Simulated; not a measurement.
In PBEsol (plane waves, PAW), Pt in the fcc (Cu type) structure (Fm-3m) relaxes to a = 3.918 Å. Pt has 12 nearest neighbours from 2.77 Å (cuboctahedral).

Electronic character: metallic (no gap). Gap from PBEsol with spin–orbit coupling: none (metallic).

An equation-of-state fit gives a bulk modulus of 287 GPa. The relaxed-ion elastic constants in GPa are C11 = 360, C12 = 252, C44 = 88.0. The elastic constants imply a Debye temperature near 250 K.

Measured, for comparison: a (Å) 3.913 [static lattice; 0 K; as given in Daniel Mejia-Rodriguez, S. B. Trickey, Physical review. B. (2018), arXiv:1807.09216] against 3.918; B₀ (GPa) 289 [static lattice; 0 K; as given in H. Levämäki, M. P. J. Punkkinen, K. Kokko et al., Physical Review B (2014), arXiv:1402.3671] against 287; C11 (GPa) 358 [0 K or low temperature; 0 K; as given in Changle Li, Song Lu, Levente Vitos, Scripta Materialia (2021), arXiv:2102.01972] against 360. The calculation is for a static lattice.

The PBEsol relaxation kept the symmetry of its start. The run is not spin-polarised. As this level gives no gap, shear constants depend on the k-mesh and smearing (Fermi–Dirac, 0.1 eV here). On the denser mesh and wider smearing of the elastic run this cell carries a stress of 0.4 GPa. Scalar-relativistic: spin–orbit coupling is off unless named, which matters more the heavier the elements.

Potentials: the earlier of the program's two PAW sets. The files were generated under PBE; for other functionals the program regenerates the frozen cores, and for LDA and PBEsol the local potential too.
